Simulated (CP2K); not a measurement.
**PBE/TZV2P-MOLOPT-PBE-GTH (core potential) run of C5H6 (cyclopentadiene)**

Aim: the energy change on altering one bond length of C5H6 (cyclopentadiene) at PBE/TZV2P-MOLOPT-PBE-GTH (core potential), from 2 runs. 

The calculation is run with CP2K 2026.2.

**What was measured.**

From NIST CCCBDB, for the gas: dipole moment 0.42 D.

How close the calculation comes is told below.

## 1. The structure to begin with

The species is C5H6 (11 atoms), meant as a singlet with charge 0. As SMILES, `C1=CCC=C1`. The shape is that of a PBE0-D4/def2-TZVP optimisation.

Bond lengths: C1–C2 1.342 Å, C2–C3 1.493 Å, C3–C4 1.493 Å, C1–C5 1.460 Å, C4–C5 1.342 Å, C1–H6 1.082 Å, C2–H7 1.081 Å, C3–H8 1.098 Å, C3–H9 1.098 Å, C4–H10 1.081 Å, C5–H11 1.082 Å. Some angles: C1–C2–C3 109.1°, C2–C1–C5 109.2°, C2–C3–C4 103.4°, C3–C4–C5 109.1°, C1–C5–C4 109.2°, C1–C2–H7 126.8°, C3–C2–H7 124.1°, C2–C1–H6 126.1°, C5–C1–H6 124.7°, C2–C3–H8 112.0°.

## 2. The energy at PBE/TZV2P-MOLOPT-PBE-GTH (core potential)

run.inp

```
&GLOBAL
 PROJECT_NAME run
 RUN_TYPE ENERGY
 PRINT_LEVEL MEDIUM
&END GLOBAL
&FORCE_EVAL
 METHOD QS
 &DFT
  BASIS_SET_FILE_NAME BASIS_MOLOPT_UZH
  POTENTIAL_FILE_NAME POTENTIAL_UZH
  &QS
   METHOD GPW
   EPS_DEFAULT 1.0E-10
  &END QS
  &MGRID
   CUTOFF 400
   REL_CUTOFF 50
   NGRIDS 4
  &END MGRID
  &POISSON
   PERIODIC NONE
   POISSON_SOLVER MULTIPOLE
  &END POISSON
  &SCF
   SCF_GUESS ATOMIC
   EPS_SCF 1.0E-06
   MAX_SCF 40
   &OT
    MINIMIZER DIIS
    PRECONDITIONER FULL_SINGLE_INVERSE
   &END OT
   &OUTER_SCF
    EPS_SCF 1.0E-06
    MAX_SCF 5
   &END OUTER_SCF
  &END SCF
  &XC
   &XC_FUNCTIONAL PBE
   &END XC_FUNCTIONAL
  &END XC
  &PRINT
   &MOMENTS
    PERIODIC F
    REFERENCE COM
    MAX_MOMENT 1
   &END MOMENTS
   &MO_CUBES
    NLUMO 5
    NHOMO -1
    WRITE_CUBE F
   &END MO_CUBES
   &HIRSHFELD OFF
   &END HIRSHFELD
  &END PRINT
 &END DFT
 &SUBSYS
  &CELL
   ABC 11.1 9.3 11.2
   PERIODIC NONE
  &END CELL
  &COORD
   UNIT bohr
   C     -2.2504748     0.8231647    -0.4784787
   C     -1.3757206     0.0291018     1.7657601
   C      1.3152494    -0.7649611     1.4773879
   C      1.8441837    -0.3061356    -1.2547781
   C     -0.2445306     0.6149169    -2.3598900
   H     -4.1375553     1.5131037    -0.8615261
   H     -2.4099677    -0.0445975     3.5264179
   H      1.5977634    -2.7531420     1.9993302
   H      2.5815549     0.3271116     2.7060878
   H      3.6426361    -0.6750102    -2.1516422
   H     -0.4395503     1.1291114    -4.3301184
  &END COORD
  &TOPOLOGY
   &CENTER_COORDINATES
   &END CENTER_COORDINATES
  &END TOPOLOGY
  &KIND C
   BASIS_SET TZV2P-MOLOPT-PBE-GTH-q4
   POTENTIAL GTH-PBE-q4
  &END KIND
  &KIND H
   BASIS_SET TZV2P-MOLOPT-PBE-GTH-q1
   POTENTIAL GTH-PBE-q1
  &END KIND
 &END SUBSYS
&END FORCE_EVAL
```

The run is started by

```bash
$ OMP_NUM_THREADS=1 cp2k.psmp run.inp > run.out
```

Output:

```text
CP2K| version string:                                       CP2K version 2026.2
[...]
 GLOBAL| Method name                                                        CP2K
[...]
 GLOBAL| Run type                                                         ENERGY
[...]
 DFT| Spin restricted Kohn-Sham (RKS) calculation                            RKS
 DFT| Multiplicity                                                             1
[...]
 DFT| Charge                                                                   0
[...]
 FUNCTIONAL| PBE:
 QS| Method:                                                                 GPW
[...]
 QS| Density cutoff [a.u.]:                                                200.0
[...]
 QS| Relative density cutoff [a.u.]:                                        25.0
[...]
                             - Atoms:                                         11
[...]
                             - Spherical basis functions:                    229
[...]
 Number of electrons:                                                         26
[...]
     1 OT DIIS     0.80E-01    1.6     0.09914409       -29.0697419797 -2.91E+01
[...]
    31 OT DIIS     0.80E-01    1.8     0.00000078       -31.9647680008 -4.96E-10
  *** SCF run converged in    31 steps ***
[...]
  Overlap energy of the core charge distribution:               0.00000369575669
  Self energy of the core charge distribution:                -75.09640236410483
  Core Hamiltonian energy:                                     23.91022937150689
  Hartree energy:                                              30.07699841392267
  Exchange-correlation energy:                                -10.85559711792179
  Total energy:                                               -31.96476800084038
[...]
                     Mulliken Population Analysis
 #  Atom  Element  Kind  Atomic population                           Net charge
       1     C        1          3.963792                              0.036208
       2     C        1          3.899407                              0.100593
       3     C        1          3.857924                              0.142076
       4     C        1          3.898748                              0.101252
       5     C        1          3.963911                              0.036089
       6     H        2          1.070028                             -0.070028
       7     H        2          1.074446                             -0.074446
       8     H        2          1.063130                             -0.063130
       9     H        2          1.063813                             -0.063813
      10     H        2          1.074600                             -0.074600
      11     H        2          1.070202                             -0.070202
 # Total charge                             26.000000                 -0.000000
[...]
  Dipole moment [Debye]
    X=  0.3388872E+00 Y= -0.2036293E+00 Z=  0.3815437E+00  Total=      0.5494407
[...]
 HOMO - LUMO gap [eV] :    3.925265
 ENERGY| Total FORCE_EVAL ( QS ) energy [hartree]            -31.964768000840380
[...]
```

Run time: 57 s. Hardware: 1 thread of Arm Neoverse V1, shared host; peak memory 0.89 GiB.

## 3. The distorted shape at the same level

mol.inp

```
&GLOBAL
    PROJECT mol
    RUN_TYPE ENERGY
    PRINT_LEVEL MEDIUM
&END GLOBAL
&FORCE_EVAL
    METHOD QUICKSTEP
    &DFT
        BASIS_SET_FILE_NAME BASIS_MOLOPT_UZH
        POTENTIAL_FILE_NAME POTENTIAL_UZH
        CHARGE 0
        MULTIPLICITY 1
        &QS
            METHOD GPW
            EPS_DEFAULT 1.0E-10
        &END QS
        &MGRID
            CUTOFF 400
            REL_CUTOFF 50
            NGRIDS 4
        &END MGRID
        &POISSON
            PERIODIC NONE
            POISSON_SOLVER MULTIPOLE
        &END POISSON
        &SCF
            SCF_GUESS ATOMIC
            EPS_SCF 1.0E-06
            MAX_SCF 40
            &OT ON
                MINIMIZER DIIS
                PRECONDITIONER FULL_SINGLE_INVERSE
            &END OT
            &OUTER_SCF
                EPS_SCF 1.0E-06
                MAX_SCF 10
            &END OUTER_SCF
        &END SCF
        &XC
            &XC_FUNCTIONAL PBE
            &END XC_FUNCTIONAL
        &END XC
        &PRINT
            &MOMENTS
                PERIODIC F
                REFERENCE COM
                MAX_MOMENT 1
            &END MOMENTS
            &MO_CUBES
                NLUMO 5
                NHOMO -1
                WRITE_CUBE F
            &END MO_CUBES
            &HIRSHFELD OFF
            &END HIRSHFELD
        &END PRINT
    &END DFT
    &SUBSYS
        &CELL
            ABC [angstrom] 11.1 9.3 11.3
            PERIODIC NONE
        &END CELL
        &COORD
            SCALED T
            C    0.40450901   0.58211828   0.50333053
            C    0.44621171   0.53693548   0.60842788
            C    0.57450000   0.49175269   0.59492345
            C    0.59971622   0.51786022   0.46697655
            C    0.50013964   0.57026882   0.41522434
            H    0.31454505   0.62137634   0.48539248
            H    0.39690541   0.53274194   0.69087920
            H    0.58796847   0.37862366   0.61936593
            H    0.63486937   0.55389247   0.65246327
            H    0.68545495   0.49687097   0.42497655
            H    0.48944793   0.60391505   0.30912080
        &END COORD
        &KIND C
            BASIS_SET TZV2P-MOLOPT-PBE-GTH-q4
            POTENTIAL GTH-PBE-q4
        &END KIND
        &KIND H
            BASIS_SET TZV2P-MOLOPT-PBE-GTH-q1
            POTENTIAL GTH-PBE-q1
        &END KIND
    &END SUBSYS
&END FORCE_EVAL
```

The run is started by

```bash
$ OMP_NUM_THREADS=1 cp2k.psmp mol.inp > mol.out
```

Output:

```text
CP2K| version string:                                       CP2K version 2026.2
[...]
 GLOBAL| Method name                                                        CP2K
[...]
 GLOBAL| Run type                                                         ENERGY
[...]
 DFT| Spin restricted Kohn-Sham (RKS) calculation                            RKS
 DFT| Multiplicity                                                             1
[...]
 DFT| Charge                                                                   0
[...]
 FUNCTIONAL| PBE:
 QS| Method:                                                                 GPW
[...]
 QS| Density cutoff [a.u.]:                                                200.0
[...]
 QS| Relative density cutoff [a.u.]:                                        25.0
[...]
                             - Atoms:                                         11
[...]
                             - Spherical basis functions:                    229
[...]
 Number of electrons:                                                         26
[...]
     1 OT DIIS     0.80E-01    1.6     0.09663092       -29.0183317291 -2.90E+01
[...]
    32 OT DIIS     0.80E-01    1.9     0.00000095       -31.9534166896 -6.41E-10
  *** SCF run converged in    32 steps ***
[...]
  Overlap energy of the core charge distribution:               0.00000330584209
  Self energy of the core charge distribution:                -75.09640236410483
  Core Hamiltonian energy:                                     23.76562072985834
  Hartree energy:                                              30.18257741352338
  Exchange-correlation energy:                                -10.80521577472119
  Total energy:                                               -31.95341668960221
[...]
                     Mulliken Population Analysis
 #  Atom  Element  Kind  Atomic population                           Net charge
       1     C        1          3.989987                              0.010013
       2     C        1          3.896058                              0.103942
       3     C        1          3.854604                              0.145396
       4     C        1          3.932288                              0.067712
       5     C        1          3.924850                              0.075150
       6     H        2          1.067797                             -0.067797
       7     H        2          1.074459                             -0.074459
       8     H        2          1.062257                             -0.062257
       9     H        2          1.062964                             -0.062964
      10     H        2          1.073875                             -0.073875
      11     H        2          1.060861                             -0.060861
 # Total charge                             26.000000                 -0.000000
[...]
  Dipole moment [Debye]
    X=  0.3455061E+00 Y= -0.2297615E+00 Z=  0.4846701E+00  Total=      0.6380203
[...]
 HOMO - LUMO gap [eV] :    3.931759
 ENERGY| Total FORCE_EVAL ( QS ) energy [hartree]            -31.953416689602214
[...]
```

Wall time 62 s (1 thread of Arm Neoverse V1, shared host); peak memory 0.89 GiB.

## 4. Summary of results

Level: PBE/TZV2P-MOLOPT-PBE-GTH (core potential).

```
                                                          quantity         value
                                         first shape: total energy  -31.96477 Eh
                                        first shape: dipole moment        0.55 D
                                          first shape: HOMO energy      -5.30 eV
                                          first shape: LUMO energy      -1.37 eV
                                        first shape: HOMO–LUMO gap       3.93 eV
                                     distorted shape: total energy  -31.95342 Eh
                                    distorted shape: dipole moment        0.64 D
                                      distorted shape: HOMO energy      -5.32 eV
                                      distorted shape: LUMO energy      -1.39 eV
                                    distorted shape: HOMO–LUMO gap       3.93 eV
energy change with the C5–H11 bond stretched from 1.082 to 1.245 Å      0.309 eV
```

In words: With the C5–H11 bond stretched from 1.082 to 1.245 Å the energy rises by 0.31 eV (7.1 kcal/mol). The first shape isn't relaxed at this level, so the change isn't measured from a minimum. The measured dipole moment is 0.42 D (NIST CCCBDB); the computed value is 0.13 D (31 %) too high.
